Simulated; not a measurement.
## Mo$_{2}$C, first-principles data

Mo2C:
```xyz
12
Lattice="4.7238 0.0000 0.0000 0.0000 6.0486 0.0000 0.0000 0.0000 5.2111" Properties=species:S:1:pos:R:3 pbc="T T T"
Mo     1.1564     5.3137     0.4149
Mo     3.5674     0.7349     4.7962
Mo     1.2055     3.7592     3.0204
Mo     3.5183     2.2894     2.1907
Mo     3.5183     3.7592     4.7962
Mo     1.2055     2.2894     0.4149
Mo     3.5674     5.3137     2.1907
Mo     1.1564     0.7349     3.0204
C      2.3619     5.3074     3.9083
C      2.3619     0.7412     1.3028
C      0.0000     3.7655     1.3028
C      0.0000     2.2831     3.9083
```

Space group Pbcn (No. 60); conventional cell a = 4.7238 Å, b = 6.0486 Å, c = 5.2111 Å, α = β = γ = 90.00°.

Method: the unnamed program at the r²SCAN level (PAW). Structure relaxed to zero pressure with the same functional. Other levels are named where they apply.

**Cell and energy**

```json
{
 "volume_per_atom": "12.41 Å³",
 "density": "9.10 g/cm³",
 "Formation energy from the elements (no fitted shifts)": "-0.13 eV/atom"
}
```

**Electronic structure**

```json
{
  "electronic_character": "metallic (no gap)",
  "Density of states at the Fermi level": "0.53 states/eV per atom (mean over ±0.08 eV)",
  "Gap with spin–orbit coupling": "none (metallic)"
}
```

**Mechanics**

```json
{
  "Bulk modulus (Birch–Murnaghan fit)": "305 GPa",
  "Pressure derivative B′": "4.6"
}
```

**Charges**

```json
{
 "bader_charges": "Mo +0.79, C -1.59 e"
}
```

Measured values beside these (the calculation is for a static lattice, so differences also hold thermal and zero-point effects unless the basis says static lattice):

| quantity | measured | r²SCAN | basis and source |
|---|---|---|---|
| ΔH_f (eV/atom) | -0.12 | -0.13 | room temperature; 298 K; as given in Amanda Wang, Ryan Kingsbury, Matthew McDermott et al., Scientific Reports (2021), doi:10.1038/s41598-021-94550-5 |

The first step of the workflow began from a Materials Project structure, measured or hypothetical; the Crystallography Open Database files this formula in space group No. 60, but the cells were not matched. Whether it is the stable phase at ambient conditions was not checked. The r²SCAN relaxation kept the symmetry of its start; whether a distortion lowers the energy is not shown. No spin polarisation was allowed. The references are the lowest solids computed at this level, not always the standard phases. Scalar-relativistic: spin–orbit coupling is off unless named, which matters more the heavier the elements.

Potentials: the earlier of the program's two PAW sets. The files were generated under PBE; for other functionals the program regenerates the frozen cores, and for LDA and PBEsol the local potential too.
